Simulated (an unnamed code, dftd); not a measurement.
Species: C₃H₇Cl, charge 0, singlet. C3H7Cl (SMILES C(Cl)CC).
B3LYP-D3(BJ)/def2-TZVP minimum from the unnamed code:
```
C
H 1 1.0920
H 1 1.0920 2 106.81
C 1 1.5158 2 109.09 3 117.79
H 4 1.0883 1 111.73 2 -177.01
H 4 1.0883 5 108.92 1 123.92
C 1 1.5283 2 110.25 3 -119.79
H 7 1.0907 1 110.74 2 58.84
H 7 1.0923 8 107.73 1 -121.98
H 7 1.0923 8 107.73 9 -116.03
Cl 4 1.8082 5 106.18 6 113.97
```

Property: enthalpy of formation at 298 K (by atomisation, with harmonic B3LYP-D3(BJ) thermal terms and the atoms' measured values of the G2/97 table; no spin-orbit terms), in kJ/mol. UHF or UKS for unpaired electrons; spin-orbit terms are left out. Cores are frozen in correlated methods. Rows without X2C or -DK are non-relativistic. CBS(X,Y): correlation extrapolated as X^-3, Hartree-Fock from the larger set. A bracket is a step between two methods taken in the basis named. Functionals run without relativity, which enters their misses. Double hybrids freeze cores in their MP2 part. 'core' is core correlation in cc-pwCVTZ (1s frozen past Ne), 'X2C' scalar relativity in cc-pVTZ-DK, both at CCSD(T). Where a partner has so few electrons that a lower coupled-cluster level is exact, that level stands in.

Measured: -31.5 kcal/mol, -131.8 kJ/mol (G2/97 table in ASE (Curtiss et al.)); atomic spin-orbit terms, which the calculations lack, would raise the computed values.

```csv
level,program,enthalpy of formation at 298 K (kJ/mol),error against that value
HF/cc-pV(D+d)Z,unnamed code,916.3,1048.1
PBE/def2-TZVPD,unnamed code,-182.7,-50.9
r2SCAN-D3(BJ)/def2-TZVPD,unnamed code + dftd3,-137.8,-6.0
r2SCANh/def2-TZVPD,unnamed code,-117.6,14.2
CAM-B3LYP-D3(BJ)/def2-TZVPD,unnamed code + dftd3,-139.0,-7.2
CAM-B3LYP-D4/def2-TZVPD,unnamed code + dftd4,-139.1,-7.3
B2PLYP-D4/def2-TZVPD,unnamed code + dftd4,-87.7,44.1
B2GP-PLYP-D3(BJ)/def2-TZVPD,unnamed code + dftd3,-81.0,50.8
CCSD/cc-pV(T+d)Z,unnamed code,8.7,140.5
"CCSD/CBS(cc-pV(T+d)Z,cc-pV(Q+d)Z)",unnamed code,-74.0,57.8
CCSD(T)/cc-pV(Q+d)Z,unnamed code,-93.7,38.1
CCSDT(Q)/cc-pV(D+d)Z,unnamed code,142.5,274.3
"CCSD(T)/CBS(cc-pV(T+d)Z,cc-pV(Q+d)Z) + [CCSDT(Q) - CCSD(T)]/cc-pV(D+d)Z + core + X2C",unnamed code,-142.8,-11.0
```

The highest level lies 11.0 kJ/mol below the tabulated value, which was not checked at its source; the missing atomic spin-orbit terms would close part of that gap.
